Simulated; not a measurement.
# AlCo: computed property card

AlCo:
```yaml
crystal:
  lattice:
    - [2.79357, 0.00000, 0.00000]
    - [0.00000, 2.79357, 0.00000]
    - [0.00000, 0.00000, 2.79357]
  atoms:
    - { symbol: Al, position: [0.00000, 0.00000, 0.00000] }
    - { symbol: Co, position: [0.50000, 0.50000, 0.50000] }
```

Space group Pm-3m (No. 221), CsCl type; conventional cell a = 2.794 Å, b = 2.794 Å, c = 2.794 Å, α = 90.00°, β = 90.00°, γ = 90.00°.

Method: the unnamed program at the LDA level (PAW). Structure relaxed to zero pressure with the same functional. Other levels are named where they apply.

**Cell and energy**

| Item | Result |
|---|---|
| Volume per atom | 10.90 Å³ |
| Density | 6.54 g/cm³ |
| Formation energy from the elements (no fitted shifts) | -0.68 eV/atom |

**Electronic structure**

| Quantity | Result |
|---|---|
| Electronic character | metallic (no gap) |
| Density of states at the Fermi level | 0.31 states/eV per atom (mean over ±0.08 eV) |

**Mechanics**

| Quantity | Result |
|---|---|
| Bulk modulus (Birch–Murnaghan fit) | 207 GPa |
| Pressure derivative B′ | 4.3 |
| Elastic constants (relaxed ions, GPa) | C11 = 326, C12 = 148, C44 = 158 |
| Mechanical stability | stable (all eigenvalues of C positive) |
| Hill bulk and shear moduli | 207 and 125 GPa |
| Young's modulus | 313 GPa |
| Poisson's ratio | 0.25 |
| Debye temperature from the elastic constants | 652 K |

**Phonons**

| Quantity | Value |
|---|---|
| Highest zone-centre frequency | 42.9 meV |
| Zone-centre stability | no imaginary mode at Γ |
| Dynamical stability on the path | stable (no imaginary branch) |
| Zero-point energy | 52.6 meV/atom |
| Vibrational entropy at 300 K | 20.6 J/(K·mol of atoms) |

Measured values beside these (the calculation is for a static lattice, so differences also hold thermal and zero-point effects unless the basis says static lattice):

```tsv
quantity	measured	LDA	basis and source
a (Å)	2.861	2.794	room temperature; as given in arXiv:1910.09660
B₀ (GPa)	162	207	room temperature; as given in arXiv:1910.09660
ΔH_f (eV/atom)	-0.54	-0.68	room temperature; 298 K; as given in Amanda Wang, Ryan Kingsbury, Matthew McDermott et al., Scientific Reports (2021), doi:10.1038/s41598-021-94550-5
```

Symmetry was held in the LDA relaxation. The run is not spin-polarised. As this level gives no gap, shear constants depend on the k-mesh and smearing (Fermi–Dirac, 0.1 eV here). As this level gives no gap, phonon frequencies hold no LO–TO term and depend on the k-mesh and smearing (Fermi–Dirac, 0.1 eV here). The references are the lowest solids computed at this level, not always the standard phases.

Potentials: the earlier of the program's two PAW sets. The files were generated under PBE; for other functionals the program regenerates the frozen cores, and for LDA and PBEsol the local potential too.
